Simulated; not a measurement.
Task: SnSe in space group Pnma (No. 62; Sn on 4c, Se on 4c) is relaxed with PBE (plane waves, PAW). What lattice parameters of the conventional cell result?

Result: a = 11.810 Å, b = 4.209 Å, c = 4.558 Å.

Task: Give the free coordinates with the occupied sites.

Result: In one choice of origin and axes:

```tsv
atom	site	symmetry	x	y	z
Sn	4c	.m.	0.1218	0.7500	0.1152
Se	4c	.m.	0.1451	0.2500	0.5240
```

Task: Is it a metal or does it have a gap at this level?

Result: A gap of 0.62 eV, indirect.

Measured, for comparison: gap (eV) 0.91 [compiled measured gap; temperature not stated; as given in Manish Kothakonda, Aaron D. Kaplan, Eric B. Isaacs et al., ACS Materials Au (2022), arXiv:2208.02841] against 0.62 (no spin–orbit coupling). The calculation is for a static lattice.

The PBE relaxation kept the symmetry of its start. A crystal of weakly bound layers computed without a dispersion correction: the cell and the soft elastic constants depend strongly on that. Scalar-relativistic: spin–orbit coupling is off unless named, which matters more the heavier the elements.

Potentials: the later of the program's two PAW sets.
